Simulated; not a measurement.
# BHS (singlet): one geometry, many settings at distance B1–H3 = 1.467 Å

What do other methods and options give for BHS (singlet) at this geometry, and how long do they take?

Method: the settings change from run to run; program: unnamed code, Gaussian basis.

16 further runs of the same task are left out: 12 that didn't finish, 4 set aside as unsound or not needed.

**1. The system**

The geometry derives from a PBE0/def2-TZVP stationary point (not a proven minimum). One bond is set to the value named and the two fragments are kept rigid.

3 atoms, charge 0, spin multiplicity 1.

Atoms are counted from 1 here; the program's logs count them from 0.

Bond lengths: B1–S2 1.598 Å.

**2. CASCI(6,4)/6-31G**

The input, in.yaml:

```yaml
crystal:
  periodic: [false, false, false]
  atoms:
    - {symbol: B, position_ang: [0.000000, 0.000000, 0.043600]}
    - {symbol: S, position_ang: [0.000000, 0.000000, -1.554200]}
    - {symbol: H, position_ang: [0.000000, 0.000000, 1.510600]}
basis:
  gaussian: {orbitals: 6-31G}
correlation: {active_space: {window: {electrons: 6, orbitals: 4}, fixed_orbitals: true, states: [{multiplicity: 1, weights: [0.5, 1, 1, 1]}, {multiplicity: 3, weights: [1]}], root: 3}}
```

Launch:

```bash
dft run in.yaml --threads 1 --pin off --events-out ev --progress --plain --max-ram 2393MiB
```

Output:

```text
Functional definition: HF
  name "HF"
  cite "Fock, Z. Phys. 61, 126 (1930) doi:10.1007/BF01340294"
  parent pbe
  exchange = exact_x
  correlation = 0
488 factors; integrals over basis functions are off by at most 1.1e-7 eV
mean field evaluation 1: about -11501.2601 eV, gradient 1.8e1 eV
mean field evaluation 2: about -11501.2651 eV, gradient 1.8e1 eV
mean field evaluation 4: about -11502.6892 eV, gradient 1.7e0 eV
mean field evaluation 8: about -11502.7096 eV, gradient 5.4e-4 eV
mean field -11502.70958189 eV, -422.7167803178 hartree, gradient 3.0e-6 eV, S^2 0.000000; 0 other end points of the search recorded, 0 dependent functions left out
reference -11502.70958189 eV, -422.7167803178 hartree; 11, 11 occupied and 13, 13 virtual orbitals, 488 factors
state -11502.94523764 eV, -422.7254405070 hartree
state -11497.08787506 eV, -422.5101864026 hartree
state -11494.81033266 eV, -422.4264882629 hartree
state -11494.26967130 eV, -422.4066193244 hartree
state -11497.67457813 eV, -422.5317473425 hartree
WARN: the results are in doubt because the space or a class takes a part of the degenerate orbitals at 2.4805 eV
Total energy: -11494.26967130 eV, -422.4066193244 hartree
In doubt: the space or a class takes a part of the degenerate orbitals at 2.4805 eV
```

Wall time 0.18 s (1 thread of Arm Neoverse V2, shared host).

From the report: 6 determinants; active occupations (of the averaged states) 1.78, 1.78, 1.57, 0.87. Mind the lines of doubt at the end of the log.

**3. CISDT/6-31G**

The input, in.yaml:

```yaml
crystal:
  periodic: [false, false, false]
  atoms:
    - {symbol: B, position_ang: [0.000000, 0.000000, 0.043600]}
    - {symbol: S, position_ang: [0.000000, 0.000000, -1.554200]}
    - {symbol: H, position_ang: [0.000000, 0.000000, 1.510600]}
basis:
  gaussian: {orbitals: 6-31G, point_charges: [{charge: 0.50, position_ang: [4.707, 0.459, -0.167]}]}
correlation: {active_space: {ras: {orbitals: [5, 0, 13], electrons: 10, max_holes: 3, max_particles: 3}, fixed_orbitals: true}}
output: {forces: true}
```

Launched as before.

Output (excerpt; [...] marks lines left out):

```text
Functional definition: HF
  name "HF"
  cite "Fock, Z. Phys. 61, 126 (1930) doi:10.1007/BF01340294"
  parent pbe
[...]
298 factors; integrals over basis functions are off by at most 2.6e-4 eV
[...]
mean field -11502.70456360 eV, -422.7165958991 hartree, gradient 3.0e-6 eV, S^2 0.000000; 0 other end points of the search recorded, 0 dependent functions left out
reference -11502.70456360 eV, -422.7165958991 hartree; 11, 11 occupied and 13, 13 virtual orbitals, 298 factors
state -11506.25431392 eV, -422.8470468174 hartree
[...]
Total energy: -11506.25431392 eV, -422.8470468174 hartree
Atom 0 at     0.000000     0.000000     0.043600 Å, force    -0.058943    -0.005748     6.483231 eV/Å
Atom 1 at     0.000000     0.000000    -1.554200 Å, force     0.057405     0.005598    -2.625983 eV/Å
Atom 2 at     0.000000     0.000000     1.510600 Å, force     0.002032     0.000198    -3.838417 eV/Å
Dipole moment:    -0.042627    -0.004157     0.295520 e Å
```

Run time: 0.96 s. Hardware: 1 thread of Arm Neoverse V2, shared host.

From the report: 113,036 determinants.

**4. NEVPT4(SD)(2,3)/6-31G**

The input, in.yaml:

```yaml
crystal:
  periodic: [false, false, false]
  atoms:
    - {symbol: B, position_ang: [0.000000, 0.000000, 0.043600]}
    - {symbol: S, position_ang: [0.000000, 0.000000, -1.554200]}
    - {symbol: H, position_ang: [0.000000, 0.000000, 1.510600]}
basis:
  gaussian: {orbitals: 6-31G}
correlation: {method: fic_nevpt4_sd, electrons: outside_noble_gas, active_space: {window: {electrons: 2, orbitals: 3}, states: [{multiplicity: 1, weights: [1, 0.5]}, {multiplicity: 3, weights: [1]}]}}
```

Same command.

Output (excerpt; [...] marks lines left out):

```text
Functional definition: HF
  name "HF"
  cite "Fock, Z. Phys. 61, 126 (1930) doi:10.1007/BF01340294"
  parent pbe
[...]
488 factors; integrals over basis functions are off by at most 1.1e-7 eV
[...]
mean field -11502.70958189 eV, -422.7167803178 hartree, gradient 3.0e-6 eV, S^2 0.000000; 0 other end points of the search recorded, 0 dependent functions left out
reference -11502.70958189 eV, -422.7167803178 hartree; 11, 11 occupied and 13, 13 virtual orbitals, 488 factors
state -11502.90335964 eV, -422.7239015190 hartree
state -11497.76651834 eV, -422.5351260831 hartree
state -11502.90335964 eV, -422.7239015190 hartree; corrected -11506.32181632 eV, -422.8495274846 hartree
state -11497.76651834 eV, -422.5351260831 hartree; corrected -11500.36187735 eV, -422.6305037675 hartree
state -11498.54102859 eV, -422.5635888097 hartree
state -11498.54102859 eV, -422.5635888097 hartree; corrected -11501.28260383 eV, -422.6643398412 hartree
Total energy: -11503.11414353 eV, -422.7316476838 hartree
```

Wall time 0.54 s (1 thread of Arm Neoverse V2, shared host).

From the report: 5 determinants; active occupations (of the averaged states) 1.36, 0.44, 0.20.

**5. CASCI(8,4)/6-31G***

The input, in.yaml:

```yaml
crystal:
  periodic: [false, false, false]
  atoms:
    - {symbol: B, position_ang: [0.000000, 0.000000, 0.043600]}
    - {symbol: S, position_ang: [0.000000, 0.000000, -1.554200]}
    - {symbol: H, position_ang: [0.000000, 0.000000, 1.510600]}
basis:
  gaussian: {orbitals: "6-31G*", fitting: {mean_field: def2-universal-jkfit}}
correlation: {active_space: {window: {electrons: 8, orbitals: 4}, fixed_orbitals: true}}
scf: {lower_state_search: full}
output: {forces: true}
```

Same command.

Output (excerpt; [...] marks lines left out):

```text
Functional definition: HF
  name "HF"
  cite "Fock, Z. Phys. 61, 126 (1930) doi:10.1007/BF01340294"
  parent pbe
[...]
221 factors; integrals over basis functions are off by at most 9.2e-2 eV
[...]
mean field -11503.90170913 eV, -422.7605901859 hartree, gradient 6.0e-7 eV, S^2 0.000000; 0 other end points of the search recorded, 0 dependent functions left out
reference -11503.90170913 eV, -422.7605901859 hartree; 11, 11 occupied and 25, 25 virtual orbitals, 221 factors
state -11503.90170913 eV, -422.7605901859 hartree
[...]
Total energy: -11503.90170913 eV, -422.7605901859 hartree
Atom 0 at     0.000000     0.000000     0.043600 Å, force    -0.000000    -0.000000     4.500427 eV/Å
Atom 1 at     0.000000     0.000000    -1.554200 Å, force     0.000000     0.000000     0.046279 eV/Å
Atom 2 at     0.000000     0.000000     1.510600 Å, force    -0.000000     0.000000    -4.546706 eV/Å
Dipole moment:     0.000000    -0.000000     0.420867 e Å
```

Wall time 0.12 s (1 thread of Arm Neoverse V2, shared host).

From the report: 1 determinant; active occupations 2.00, 2.00, 2.00, 2.00. With so small a space the active step adds no correlation: the energy is the mean field's.

**6. HF/aug-cc-pVDZ**

The input, in.yaml:

```yaml
crystal:
  periodic: [false, false, false]
  atoms:
    - {symbol: B, position_ang: [0.000000, 0.000000, 0.043600]}
    - {symbol: S, position_ang: [0.000000, 0.000000, -1.554200]}
    - {symbol: H, position_ang: [0.000000, 0.000000, 1.510600]}
basis:
  gaussian: {orbitals: aug-cc-pVDZ}
magnetization: {spin_polarized: true, initial_magnetization: 0}
hamiltonian: {xc: hf}
scf: {lower_state_search: full}
output: {orbitals: {seedname: orbitals}}
```

Launched as before.

Output:

```text
Functional definition: HF
  name "HF"
  cite "Fock, Z. Phys. 61, 126 (1930) doi:10.1007/BF01340294"
  parent pbe
  exchange = exact_x
  correlation = 0
593 factors; integrals over basis functions are off by at most 1.1e-3 eV
mean field evaluation 1: about -11503.6327 eV, gradient 1.1e1 eV
mean field evaluation 2: about -11503.6332 eV, gradient 1.1e1 eV
mean field evaluation 4: about -11504.6127 eV, gradient 1.4e0 eV
mean field evaluation 8: about -11504.6367 eV, gradient 8.1e-4 eV
mean field evaluation 16: about -11504.5563 eV, gradient 8.5e-1 eV
mean field -11504.63666290 eV, -422.7875992388 hartree, gradient 2.5e-5 eV, S^2 0.000000; 0 other end points of the search recorded, 0 dependent functions left out
reference -11504.63666290 eV, -422.7875992388 hartree; 11, 11 occupied and 48, 48 virtual orbitals, 593 factors
Total energy: -11504.63666290 eV, -422.7875992388 hartree
```

Wall time 0.57 s (1 thread of Arm Neoverse V2, shared host).

From the report: ⟨S²⟩ of the determinant 0.000 (pure singlet: 0.00).

**7. All runs side by side**

 † marks a result that the program doubts.

```tsv
level	correlated	functions	energy (eV)	time
CASCI(6,4)/6-31G (excited root 3 of an average) †		24	-11494.2697	0.18 s
CISDT/6-31G (beside a point charge)	outside noble gas	24	-11506.2543	0.96 s
NEVPT4(SD)(2,3)/6-31G (mean of several states)	outside noble gas	24	-11503.1141	0.54 s
CASCI(8,4)/6-31G*		36	-11503.9017	0.12 s
HF/aug-cc-pVDZ		59	-11504.6367	0.57 s
```

**8. Outcome**

```
quantity                                        value
    runs                                            5
quickest                    CASCI(8,4)/6-31G*, 0.12 s
 slowest  CISDT/6-31G (beside a point charge), 0.96 s
```

**Reading.** Total energies in different bases, with other cores or another treatment of relativity can't be set against each other. CISDT/6-31G (beside a point charge) took 8 times as long as CASCI(8,4)/6-31G*; the jobs differ in more than the method.
